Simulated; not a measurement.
# AlBH₂ (triplet): PBE, r2SCAN, PBE0, B3LYP, wB97M-V, B2PLYP over vertical spin and charge gaps, cc-pVTZ, part 2 of 3

Gaussian basis; cc-pVTZ, all electrons in the functionals, frozen cores in the correlation of double hybrids and RPA. The steps go on from the part before.

### 16 PBE0, charge 1, quartet

Input file in.yaml:

```yaml
crystal:
  periodic: [false, false, false]
  atoms:
    - {symbol: B, position_ang: [0.000000, 0.000000, 1.051329]}
    - {symbol: Al, position_ang: [0.000000, 0.000000, -0.857484]}
    - {symbol: H, position_ang: [0.000000, 0.000000, 2.234417]}
    - {symbol: H, position_ang: [0.000000, 0.000000, -2.428262]}
basis:
  gaussian: {orbitals: cc-pVTZ}
total_charge: 1
magnetization: {spin_polarized: true, initial_magnetization: 3}
hamiltonian: {xc: {name: PBE0}}
output: {orbitals: {seedname: orbitals}}
```

The run is started by

```console
> dft run in.yaml --threads 2 --pin off --events-out ev --progress --plain --max-ram 16896MiB --backend cuda --devices 0, --max-vram 18GiB
```

The log of the run, shortened:

```text
Functional definition: PBE0
  name "PBE0"
  cite "Adamo & Barone, J. Chem. Phys. 110, 6158 (1999) doi:10.1063/1.478522"
  cite "Perdew, Burke & Ernzerhof, Phys. Rev. Lett. 77, 3865 (1996) doi:10.1103/PhysRevLett.77.3865"
  parent pbe
[...]
617 factors; their error is unknown
[...]
mean field -7287.34001642 eV, -267.8048060670 hartree, gradient 2.2e-5 eV, S^2 3.756560; 0 other end points of the search recorded, 0 dependent functions left out
reference -7287.34004945 eV, -267.8048072807 hartree; 11, 8 occupied and 81, 84 virtual orbitals, 617 factors
Total energy: -7287.34004945 eV, -267.8048072807 hartree
```

It took 3.8 s on 1 × H100 (card shared with other runs) with 2 threads of AMD EPYC 7R13, shared host; peak host memory 0.81 GiB.

From the report: ⟨S²⟩ of the determinant 3.757 (pure quartet: 3.75).

From charge 0, triplet: +10.953 eV.

### 17 B3LYP, charge 0, triplet

Changes to in.yaml since step 16:

```diff
@@ -9,5 +9,3 @@
   gaussian: {orbitals: cc-pVTZ}
-total_charge: 1
-magnetization: {spin_polarized: true, initial_magnetization: 3}
-hamiltonian: {xc: {name: PBE0}}
-output: {orbitals: {seedname: orbitals}}
+magnetization: {spin_polarized: true, initial_magnetization: 2}
+hamiltonian: {xc: {name: B3LYP}}
```

The command is unchanged.

The log of the run, shortened:

```text
Functional definition: B3LYP
  name "B3LYP"
  cite "Stephens, Devlin, Chabalowski & Frisch, J. Phys. Chem. 98, 11623 (1994) doi:10.1021/j100096a001"
  cite "Becke, Phys. Rev. A 38, 3098 (1988) doi:10.1103/PhysRevA.38.3098"
  cite "Lee, Yang & Parr, Phys. Rev. B 37, 785 (1988) doi:10.1103/PhysRevB.37.785"
  cite "Vosko, Wilk & Nusair, Can. J. Phys. 58, 1200 (1980) doi:10.1139/p80-159"
[...]
617 factors; their error is unknown
[...]
mean field -7303.18949042 eV, -268.3872634933 hartree, gradient 4.3e-5 eV, S^2 2.004480; 0 other end points of the search recorded, 0 dependent functions left out
reference -7303.18970826 eV, -268.3872714989 hartree; 11, 9 occupied and 81, 83 virtual orbitals, 617 factors
Total energy: -7303.18970826 eV, -268.3872714989 hartree
```

Run time: 2 s. Hardware: 1 × H100 (card shared with other runs) with 2 threads of AMD EPYC 7R13, shared host; peak host memory 0.81 GiB.

From the report: ⟨S²⟩ of the determinant 2.004 (pure triplet: 2.00).

### 18 B3LYP, charge 0, singlet

Changes to in.yaml since step 17:

```diff
@@ -9,3 +9,3 @@
   gaussian: {orbitals: cc-pVTZ}
-magnetization: {spin_polarized: true, initial_magnetization: 2}
+magnetization: {spin_polarized: true, initial_magnetization: 0}
 hamiltonian: {xc: {name: B3LYP}}
```

The run is started by

```console
> dft run in.yaml --threads 1 --pin off --events-out ev --progress --plain --max-ram 2816MiB --backend cpu
```

The log of the run, shortened:

```text
Functional definition: B3LYP
  name "B3LYP"
  cite "Stephens, Devlin, Chabalowski & Frisch, J. Phys. Chem. 98, 11623 (1994) doi:10.1021/j100096a001"
  cite "Becke, Phys. Rev. A 38, 3098 (1988) doi:10.1103/PhysRevA.38.3098"
  cite "Lee, Yang & Parr, Phys. Rev. B 37, 785 (1988) doi:10.1103/PhysRevB.37.785"
  cite "Vosko, Wilk & Nusair, Can. J. Phys. 58, 1200 (1980) doi:10.1139/p80-159"
[...]
617 factors; their error is unknown
[...]
mean field -7303.03450995 eV, -268.3815680661 hartree, gradient 1.1e-5 eV, S^2 1.005700; 3 other end points of the search recorded, 0 dependent functions left out
reference -7303.03472584 eV, -268.3815760000 hartree; 10, 10 occupied and 82, 82 virtual orbitals, 617 factors
Total energy: -7303.03472584 eV, -268.3815760000 hartree
```

It took 4.6 s on 1 thread of AMD EPYC 7R13, shared host.

From the report: ⟨S²⟩ of the determinant 1.006 (pure singlet: 0.00). The determinant of B3LYP (⟨S²⟩ 1.01) is far from a pure spin state, so its energy mixes those of several spin states; that is harmless only where they are near-degenerate.

From charge 0, triplet: +0.155 eV.

### 19 B3LYP, charge 0, quintet

Changes to in.yaml since step 18:

```diff
@@ -9,3 +9,3 @@
   gaussian: {orbitals: cc-pVTZ}
-magnetization: {spin_polarized: true, initial_magnetization: 0}
+magnetization: {spin_polarized: true, initial_magnetization: 4}
 hamiltonian: {xc: {name: B3LYP}}
```

The run is started by

```console
> dft run in.yaml --threads 2 --pin off --events-out ev --progress --plain --max-ram 16896MiB --backend cuda --devices 0, --max-vram 18GiB
```

The log of the run, shortened:

```text
Functional definition: B3LYP
  name "B3LYP"
  cite "Stephens, Devlin, Chabalowski & Frisch, J. Phys. Chem. 98, 11623 (1994) doi:10.1021/j100096a001"
  cite "Becke, Phys. Rev. A 38, 3098 (1988) doi:10.1103/PhysRevA.38.3098"
  cite "Lee, Yang & Parr, Phys. Rev. B 37, 785 (1988) doi:10.1103/PhysRevB.37.785"
  cite "Vosko, Wilk & Nusair, Can. J. Phys. 58, 1200 (1980) doi:10.1139/p80-159"
[...]
617 factors; their error is unknown
[...]
mean field -7297.67538182 eV, -268.1846237399 hartree, gradient 2.1e-5 eV, S^2 6.003224; 1 other end points of the search recorded, 0 dependent functions left out
reference -7297.67559320 eV, -268.1846315080 hartree; 12, 8 occupied and 80, 84 virtual orbitals, 617 factors
Total energy: -7297.67559320 eV, -268.1846315080 hartree
```

It took 4 s on 1 × H100 (card shared with other runs) with 2 threads of AMD EPYC 7R13, shared host; peak host memory 0.81 GiB.

From the report: ⟨S²⟩ of the determinant 6.003 (pure quintet: 6.00).

From charge 0, triplet: +5.514 eV.

### 20 B3LYP, charge 1, doublet

Changes to in.yaml since step 19:

```diff
@@ -9,3 +9,4 @@
   gaussian: {orbitals: cc-pVTZ}
-magnetization: {spin_polarized: true, initial_magnetization: 4}
+total_charge: 1
+magnetization: {spin_polarized: true, initial_magnetization: 1}
 hamiltonian: {xc: {name: B3LYP}}
```

Launched as before.

The log of the run, shortened:

```text
Functional definition: B3LYP
  name "B3LYP"
  cite "Stephens, Devlin, Chabalowski & Frisch, J. Phys. Chem. 98, 11623 (1994) doi:10.1021/j100096a001"
  cite "Becke, Phys. Rev. A 38, 3098 (1988) doi:10.1103/PhysRevA.38.3098"
  cite "Lee, Yang & Parr, Phys. Rev. B 37, 785 (1988) doi:10.1103/PhysRevB.37.785"
  cite "Vosko, Wilk & Nusair, Can. J. Phys. 58, 1200 (1980) doi:10.1139/p80-159"
[...]
617 factors; their error is unknown
[...]
mean field -7295.55223172 eV, -268.1065994127 hartree, gradient 4.2e-5 eV, S^2 0.753073; 0 other end points of the search recorded, 0 dependent functions left out
reference -7295.55245757 eV, -268.1066077126 hartree; 10, 9 occupied and 82, 83 virtual orbitals, 617 factors
Total energy: -7295.55245757 eV, -268.1066077126 hartree
```

Run time: 2.6 s. Hardware: 1 × H100 (card shared with other runs) with 2 threads of AMD EPYC 7R13, shared host; peak host memory 0.81 GiB.

From the report: ⟨S²⟩ of the determinant 0.753 (pure doublet: 0.75).

From charge 0, triplet: +7.637 eV.

### 21 B3LYP, charge 1, quartet

Changes to in.yaml since step 20:

```diff
@@ -10,3 +10,3 @@
 total_charge: 1
-magnetization: {spin_polarized: true, initial_magnetization: 1}
+magnetization: {spin_polarized: true, initial_magnetization: 3}
 hamiltonian: {xc: {name: B3LYP}}
```

Launched as before.

The log of the run, shortened:

```text
Functional definition: B3LYP
  name "B3LYP"
  cite "Stephens, Devlin, Chabalowski & Frisch, J. Phys. Chem. 98, 11623 (1994) doi:10.1021/j100096a001"
  cite "Becke, Phys. Rev. A 38, 3098 (1988) doi:10.1103/PhysRevA.38.3098"
  cite "Lee, Yang & Parr, Phys. Rev. B 37, 785 (1988) doi:10.1103/PhysRevB.37.785"
  cite "Vosko, Wilk & Nusair, Can. J. Phys. 58, 1200 (1980) doi:10.1139/p80-159"
[...]
617 factors; their error is unknown
[...]
mean field -7292.12869883 eV, -267.9807868997 hartree, gradient 1.4e-5 eV, S^2 3.757414; 0 other end points of the search recorded, 0 dependent functions left out
reference -7292.12891878 eV, -267.9807949827 hartree; 11, 8 occupied and 81, 84 virtual orbitals, 617 factors
Total energy: -7292.12891878 eV, -267.9807949827 hartree
```

It took 3.6 s on 1 × H100 (card shared with other runs) with 2 threads of AMD EPYC 7R13, shared host; peak host memory 0.81 GiB.

From the report: ⟨S²⟩ of the determinant 3.757 (pure quartet: 3.75).

From charge 0, triplet: +11.061 eV.

### 22 wB97M-V, charge 0, triplet

Changes to in.yaml since step 21:

```diff
@@ -9,4 +9,4 @@
   gaussian: {orbitals: cc-pVTZ}
-total_charge: 1
-magnetization: {spin_polarized: true, initial_magnetization: 3}
-hamiltonian: {xc: {name: B3LYP}}
+magnetization: {spin_polarized: true, initial_magnetization: 2}
+hamiltonian: {xc: {name: wB97M-V}}
+output: {forces: true, orbitals: {seedname: orbitals}}
```

Launched as before.

The log of the run:

```text
Functional definition: wB97M-V
  name "wB97M-V"
  cite "Mardirossian & Head-Gordon, J. Chem. Phys. 144, 214110 (2016) doi:10.1063/1.4952647"
  cite "Becke, J. Chem. Phys. 107, 8554 (1997) doi:10.1063/1.475007"
  cite "Vydrov & Van Voorhis, J. Chem. Phys. 133, 244103 (2010) doi:10.1063/1.3521275"
  # Of w^i u^j: cxij and so on, Table III.
  parameter omega = 0.3/bohr
  parameter cx = 0.15
  parameter cx01 = 1.007
  parameter cx10 = 0.259
  parameter css00 = 0.443
  parameter css04 = -1.437
  parameter css10 = -4.535
  parameter css20 = -3.390
  parameter css43 = 4.278
  parameter cos00 = 1.000
  parameter cos10 = 1.358
  parameter cos20 = 2.924
  parameter cos21 = -8.812
  parameter cos60 = -1.390
  parameter cos61 = 9.142
  parameter b = 6.0
  parameter c = 0.01
  gx(w, u) = 1 - cx + cx01*u + cx10*w
  gss(w, u) = css00 + css04*u^4 + css10*w + css20*w^2 + css43*w^4*u^3
  gos(w, u) = cos00 + cos10*w + (cos20 + cos21*u)*w^2 + (cos60 + cos61*u)*w^6
  exchange = spin_sum(e_x_unif_sr(omega)*gx(b97_w, b97_u_x)) + cx*exact_x_sr(omega) + exact_x_lr(omega)
  correlation = spin_sum(e_c_pw_mod_same_spin*gss(b97_w, b97_u_same))
      + integral(e_c_pw_mod_opposite_spin*gos(b97_w_opposite, b97_u_opposite)) + vv10(b, c)
605 factors; their error is unknown
144 factors; integrals over basis functions are off by at most 7.1e-5 eV
mean field evaluation 1: about -7299.8989 eV, gradient 1.3e1 eV
mean field evaluation 2: about -7300.7509 eV, gradient 8.9e0 eV
mean field evaluation 4: about -7301.3503 eV, gradient 2.5e-1 eV
mean field evaluation 8: about -7301.3585 eV, gradient 1.4e-1 eV
mean field evaluation 16: about -7301.3586 eV, gradient 4.3e-5 eV
mean field -7301.35856234 eV, -268.3199781272 hartree, gradient 4.3e-5 eV, S^2 2.003090; 0 other end points of the search recorded, 0 dependent functions left out
the calculation of the forces begins
reference -7301.35860303 eV, -268.3199796229 hartree; 11, 9 occupied and 81, 83 virtual orbitals, 605 factors
Total energy: -7301.35860303 eV, -268.3199796229 hartree
Atom 0 at     0.000000     0.000000     1.051329 Å, force     0.000000    -0.000000     0.095762 eV/Å
Atom 1 at     0.000000     0.000000    -0.857484 Å, force    -0.000000     0.000000    -0.040606 eV/Å
Atom 2 at     0.000000     0.000000     2.234417 Å, force    -0.000000     0.000000    -0.199814 eV/Å
Atom 3 at     0.000000     0.000000    -2.428262 Å, force     0.000000    -0.000000     0.144658 eV/Å
Dipole moment:    -0.000000    -0.000000    -0.370167 e Å
```

Run time: 2.6 s. Hardware: 1 × H100 (card shared with other runs) with 2 threads of AMD EPYC 7R13, shared host; peak host memory 0.87 GiB.

From the report: ⟨S²⟩ of the determinant 2.003 (pure triplet: 2.00).

### 23 wB97M-V, charge 0, singlet

Changes to in.yaml since step 22:

```diff
@@ -9,3 +9,3 @@
   gaussian: {orbitals: cc-pVTZ}
-magnetization: {spin_polarized: true, initial_magnetization: 2}
+magnetization: {spin_polarized: true, initial_magnetization: 0}
 hamiltonian: {xc: {name: wB97M-V}}
```

The run is started by

```console
> dft run in.yaml --threads 1 --pin off --events-out ev --progress --plain --max-ram 2816MiB --backend cpu
```

The log of the run:

```text
Functional definition: wB97M-V
  name "wB97M-V"
  cite "Mardirossian & Head-Gordon, J. Chem. Phys. 144, 214110 (2016) doi:10.1063/1.4952647"
  cite "Becke, J. Chem. Phys. 107, 8554 (1997) doi:10.1063/1.475007"
  cite "Vydrov & Van Voorhis, J. Chem. Phys. 133, 244103 (2010) doi:10.1063/1.3521275"
  # Of w^i u^j: cxij and so on, Table III.
  parameter omega = 0.3/bohr
  parameter cx = 0.15
  parameter cx01 = 1.007
  parameter cx10 = 0.259
  parameter css00 = 0.443
  parameter css04 = -1.437
  parameter css10 = -4.535
  parameter css20 = -3.390
  parameter css43 = 4.278
  parameter cos00 = 1.000
  parameter cos10 = 1.358
  parameter cos20 = 2.924
  parameter cos21 = -8.812
  parameter cos60 = -1.390
  parameter cos61 = 9.142
  parameter b = 6.0
  parameter c = 0.01
  gx(w, u) = 1 - cx + cx01*u + cx10*w
  gss(w, u) = css00 + css04*u^4 + css10*w + css20*w^2 + css43*w^4*u^3
  gos(w, u) = cos00 + cos10*w + (cos20 + cos21*u)*w^2 + (cos60 + cos61*u)*w^6
  exchange = spin_sum(e_x_unif_sr(omega)*gx(b97_w, b97_u_x)) + cx*exact_x_sr(omega) + exact_x_lr(omega)
  correlation = spin_sum(e_c_pw_mod_same_spin*gss(b97_w, b97_u_same))
      + integral(e_c_pw_mod_opposite_spin*gos(b97_w_opposite, b97_u_opposite)) + vv10(b, c)
605 factors; their error is unknown
144 factors; integrals over basis functions are off by at most 7.1e-5 eV
mean field evaluation 1: about -7299.1337 eV, gradient 1.3e1 eV
mean field evaluation 2: about -7299.9113 eV, gradient 9.5e0 eV
mean field evaluation 4: about -7300.6112 eV, gradient 2.5e-1 eV
mean field evaluation 8: about -7300.6175 eV, gradient 1.4e-1 eV
mean field evaluation 16: about -7300.6176 eV, gradient 1.9e-5 eV
mean field evaluation 32: about -7300.5836 eV, gradient 4.9e-1 eV
mean field -7301.00329258 eV, -268.3069222047 hartree, gradient 1.7e-5 eV, S^2 1.001405; 5 other end points of the search recorded, 0 dependent functions left out
the calculation of the forces begins
reference -7301.00333360 eV, -268.3069237121 hartree; 10, 10 occupied and 82, 82 virtual orbitals, 605 factors
Total energy: -7301.00333360 eV, -268.3069237121 hartree
Atom 0 at     0.000000     0.000000     1.051329 Å, force    -0.000000     0.000000     0.170281 eV/Å
Atom 1 at     0.000000     0.000000    -0.857484 Å, force    -0.000000     0.000000    -0.094799 eV/Å
Atom 2 at     0.000000     0.000000     2.234417 Å, force     0.000000    -0.000000    -0.252430 eV/Å
Atom 3 at     0.000000     0.000000    -2.428262 Å, force     0.000000    -0.000000     0.176947 eV/Å
Dipole moment:    -0.000000    -0.000000    -0.334451 e Å
```

Run time: 14 s. Hardware: 1 thread of AMD EPYC 7R13, shared host; peak memory 0.29 GiB.

From the report: ⟨S²⟩ of the determinant 1.001 (pure singlet: 0.00). The determinant of wB97M-V (⟨S²⟩ 1.00) is far from a pure spin state, so its energy mixes those of several spin states; that is harmless only where they are near-degenerate.

From charge 0, triplet: +0.355 eV.

### 24 wB97M-V, charge 0, quintet

Changes to in.yaml since step 23:

```diff
@@ -9,4 +9,4 @@
   gaussian: {orbitals: cc-pVTZ}
-magnetization: {spin_polarized: true, initial_magnetization: 0}
+magnetization: {spin_polarized: true, initial_magnetization: 4}
 hamiltonian: {xc: {name: wB97M-V}}
-output: {forces: true, orbitals: {seedname: orbitals}}
+output: {orbitals: {seedname: orbitals}}
```

The run is started by

```console
> dft run in.yaml --threads 2 --pin off --events-out ev --progress --plain --max-ram 16896MiB --backend cuda --devices 0, --max-vram 18GiB
```

The log of the run, shortened:

```text
Functional definition: wB97M-V
  name "wB97M-V"
  cite "Mardirossian & Head-Gordon, J. Chem. Phys. 144, 214110 (2016) doi:10.1063/1.4952647"
  cite "Becke, J. Chem. Phys. 107, 8554 (1997) doi:10.1063/1.475007"
  cite "Vydrov & Van Voorhis, J. Chem. Phys. 133, 244103 (2010) doi:10.1063/1.3521275"
  # Of w^i u^j: cxij and so on, Table III.
[...]
  gx(w, u) = 1 - cx + cx01*u + cx10*w
[...]
      + integral(e_c_pw_mod_opposite_spin*gos(b97_w_opposite, b97_u_opposite)) + vv10(b, c)
605 factors; their error is unknown
144 factors; integrals over basis functions are off by at most 7.1e-5 eV
[...]
mean field -7295.60082039 eV, -268.1083850133 hartree, gradient 3.3e-5 eV, S^2 6.002630; 1 other end points of the search recorded, 0 dependent functions left out
reference -7295.60085954 eV, -268.1083864521 hartree; 12, 8 occupied and 80, 84 virtual orbitals, 605 factors
Total energy: -7295.60085954 eV, -268.1083864521 hartree
```

It took 7.5 s on 1 × H100 (card shared with other runs) with 2 threads of AMD EPYC 7R13, shared host; peak host memory 0.87 GiB.

From the report: ⟨S²⟩ of the determinant 6.003 (pure quintet: 6.00).

From charge 0, triplet: +5.758 eV.

### 25 wB97M-V, charge 1, doublet

Changes to in.yaml since step 24:

```diff
@@ -9,3 +9,4 @@
   gaussian: {orbitals: cc-pVTZ}
-magnetization: {spin_polarized: true, initial_magnetization: 4}
+total_charge: 1
+magnetization: {spin_polarized: true, initial_magnetization: 1}
 hamiltonian: {xc: {name: wB97M-V}}
```

Same command.

The log of the run, shortened:

```text
Functional definition: wB97M-V
  name "wB97M-V"
  cite "Mardirossian & Head-Gordon, J. Chem. Phys. 144, 214110 (2016) doi:10.1063/1.4952647"
  cite "Becke, J. Chem. Phys. 107, 8554 (1997) doi:10.1063/1.475007"
  cite "Vydrov & Van Voorhis, J. Chem. Phys. 133, 244103 (2010) doi:10.1063/1.3521275"
  # Of w^i u^j: cxij and so on, Table III.
[...]
  gx(w, u) = 1 - cx + cx01*u + cx10*w
[...]
      + integral(e_c_pw_mod_opposite_spin*gos(b97_w_opposite, b97_u_opposite)) + vv10(b, c)
605 factors; their error is unknown
144 factors; integrals over basis functions are off by at most 7.1e-5 eV
[...]
mean field -7293.82573518 eV, -268.0431518350 hartree, gradient 4.2e-5 eV, S^2 0.751498; 0 other end points of the search recorded, 0 dependent functions left out
reference -7293.82578039 eV, -268.0431534966 hartree; 10, 9 occupied and 82, 83 virtual orbitals, 605 factors
Total energy: -7293.82578039 eV, -268.0431534966 hartree
```

Run time: 4.3 s. Hardware: 1 × H100 (card shared with other runs) with 2 threads of AMD EPYC 7R13, shared host; peak host memory 0.85 GiB.

From the report: ⟨S²⟩ of the determinant 0.751 (pure doublet: 0.75).

From charge 0, triplet: +7.533 eV.

### 26 wB97M-V, charge 1, quartet

Changes to in.yaml since step 25:

```diff
@@ -10,3 +10,3 @@
 total_charge: 1
-magnetization: {spin_polarized: true, initial_magnetization: 1}
+magnetization: {spin_polarized: true, initial_magnetization: 3}
 hamiltonian: {xc: {name: wB97M-V}}
```

Same command.

The log of the run, shortened:

```text
Functional definition: wB97M-V
  name "wB97M-V"
  cite "Mardirossian & Head-Gordon, J. Chem. Phys. 144, 214110 (2016) doi:10.1063/1.4952647"
  cite "Becke, J. Chem. Phys. 107, 8554 (1997) doi:10.1063/1.475007"
  cite "Vydrov & Van Voorhis, J. Chem. Phys. 133, 244103 (2010) doi:10.1063/1.3521275"
  # Of w^i u^j: cxij and so on, Table III.
[...]
  gx(w, u) = 1 - cx + cx01*u + cx10*w
[...]
      + integral(e_c_pw_mod_opposite_spin*gos(b97_w_opposite, b97_u_opposite)) + vv10(b, c)
605 factors; their error is unknown
144 factors; integrals over basis functions are off by at most 7.1e-5 eV
[...]
mean field -7290.24254663 eV, -267.9114720849 hartree, gradient 5.9e-6 eV, S^2 3.757472; 0 other end points of the search recorded, 0 dependent functions left out
reference -7290.24258965 eV, -267.9114736658 hartree; 11, 8 occupied and 81, 84 virtual orbitals, 605 factors
Total energy: -7290.24258965 eV, -267.9114736658 hartree
```

Wall time 6.5 s (1 × H100 (card shared with other runs) with 2 threads of AMD EPYC 7R13, shared host); peak host memory 0.87 GiB.

From the report: ⟨S²⟩ of the determinant 3.757 (pure quartet: 3.75).

From charge 0, triplet: +11.116 eV.

### 27 B2PLYP, charge 0, triplet

Changes to in.yaml since step 26:

```diff
@@ -9,5 +9,4 @@
   gaussian: {orbitals: cc-pVTZ}
-total_charge: 1
-magnetization: {spin_polarized: true, initial_magnetization: 3}
-hamiltonian: {xc: {name: wB97M-V}}
-output: {orbitals: {seedname: orbitals}}
+magnetization: {spin_polarized: true, initial_magnetization: 2}
+hamiltonian: {xc: {name: B2PLYP}}
+correlation: {electrons: outside_noble_gas}
```

Same command.

The log of the run, shortened:

```text
Functional definition: B2PLYP
  name "B2PLYP"
  cite "Grimme, J. Chem. Phys. 124, 034108 (2006) doi:10.1063/1.2148954"
  cite "Becke, Phys. Rev. A 38, 3098 (1988) doi:10.1103/PhysRevA.38.3098"
  cite "Lee, Yang & Parr, Phys. Rev. B 37, 785 (1988) doi:10.1103/PhysRevB.37.785"
[...]
542 factors; integrals over basis functions are off by at most 1.9e-3 eV
[...]
mean field -7297.01801295 eV, -268.1604658794 hartree, gradient 8.0e-6 eV, S^2 2.006670; 0 other end points of the search recorded, 0 dependent functions left out
6 core orbitals not correlated: weight in the atoms' cores, before any rotation towards them, 1.000 or more for the frozen orbitals, at most 0.000 for the correlated occupied ones
reference -7297.01815046 eV, -268.1604709330 hartree; 5, 3 occupied and 81, 83 virtual orbitals, 542 factors
second order -5.01134727 eV of doubles, -0.00000000 eV of singles
Total energy: -7298.37121423 eV, -268.2101951091 hartree
```

It took 1.7 s on 1 × H100 (card shared with other runs) with 2 threads of AMD EPYC 7R13, shared host; peak host memory 0.8 GiB.

From the report: ⟨S²⟩ of the determinant 2.007 (pure triplet: 2.00).

(Part 2 of 3 ends here.)
